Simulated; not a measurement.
## Co: computed property card

Co:
```
CELL_PARAMETERS angstrom
      2.45593     0.00000     0.00000
     -1.22797     2.12690     0.00000
      0.00000     0.00000     3.96777
ATOMIC_POSITIONS crystal
  Co 0.66667 0.33333 0.25000
  Co 0.33333 0.66667 0.75000
```
The run started spin-polarised and ended ferromagnetic.

Space group P6_3/mmc (No. 194), hcp (Mg type); conventional cell a = b = 2.456 Å, c = 3.968 Å, α = β = 90.00°, γ = 120.00°.

Method: plane-wave PAW PBEsol. Structure relaxed to zero pressure with the same functional. Other levels are named where they apply.

Cell and energy:

| Item | Result |
|---|---|
| Volume per atom | 10.36 Å³ |
| Density | 9.44 g/cm³ |

Electronic structure:

| Item | Value |
|---|---|
| Electronic character | metallic (no gap) |
| Density of states at the Fermi level | 0.82 states/eV per atom (mean over ±0.08 eV) |

Magnetism:

| Property | Value |
|---|---|
| Magnetic order | ferromagnetic |
| Net moment | 1.56 μB per atom |

Mechanics:

| Quantity | Result |
|---|---|
| Bulk modulus (Birch–Murnaghan fit) | 243 GPa |
| Pressure derivative B′ | 5.0 |
| Elastic constants (relaxed ions, GPa) | C11 = 412, C12 = 192, C13 = 130, C33 = 462, C44 = 109 |
| Mechanical stability | stable (all eigenvalues of C positive) |
| Hill bulk and shear moduli | 243 and 119 GPa |
| Young's modulus | 308 GPa |
| Poisson's ratio | 0.29 |
| Debye temperature from the elastic constants | 542 K |

Measured values beside these (the calculation is for a static lattice, so differences also hold thermal and zero-point effects unless the basis says static lattice):

```tsv
quantity	measured	PBEsol	basis and source
V (Å³/atom)	10.96	10.36	static lattice; 0 K; as given in K. Lejaeghere, V. Van Speybroeck, G. Van Oost et al., Critical reviews in solid state and materials sciences (2013), arXiv:1204.2733
B₀ (GPa)	193	243	static lattice; 0 K; zero-point energy and finite temperature contributions removed; as given in Vázquez-Parga, Fernández-Martínez, Viñes, J. Chem. Theory Comput. (2023), doi:10.1021/acs.jctc.3c00612
C11 (GPa)	306	412	temperature not stated; as given in Gerd Steinle-Neumann, Lars Stixrude, Ronald E. Cohen, Physical review. B, Condensed matter (1999), arXiv:cond-mat/9904431
C12 (GPa)	165	192	temperature not stated; as given in Gerd Steinle-Neumann, Lars Stixrude, Ronald E. Cohen, Physical review. B, Condensed matter (1999), arXiv:cond-mat/9904431
C13 (GPa)	102	130	temperature not stated; as given in Gerd Steinle-Neumann, Lars Stixrude, Ronald E. Cohen, Physical review. B, Condensed matter (1999), arXiv:cond-mat/9904431
C33 (GPa)	357	462	temperature not stated; as given in Gerd Steinle-Neumann, Lars Stixrude, Ronald E. Cohen, Physical review. B, Condensed matter (1999), arXiv:cond-mat/9904431
C44 (GPa)	75.0	109	temperature not stated; as given in Gerd Steinle-Neumann, Lars Stixrude, Ronald E. Cohen, Physical review. B, Condensed matter (1999), arXiv:cond-mat/9904431
```

The cell was relaxed with PBEsol under the symmetry of its start. Spin order of the final state: ferromagnetic, chosen from 5 collinear starts compared on coarse meshes (ties went to the first, and starts can fall back to one state), not a proven ground state. Textbook magnetic order: ferromagnetic. As this level gives no gap, shear constants depend on the k-mesh and smearing (Fermi–Dirac, 0.1 eV here). Axis ratios of metals converge slowly with the k-mesh, so a and c are less sure than the volume. On the denser mesh and wider smearing of the elastic run this cell carries a stress of 0.5 GPa.

Potentials: the earlier of the program's two PAW sets. The files were generated under PBE; for other functionals the program regenerates the frozen cores, and for LDA and PBEsol the local potential too.
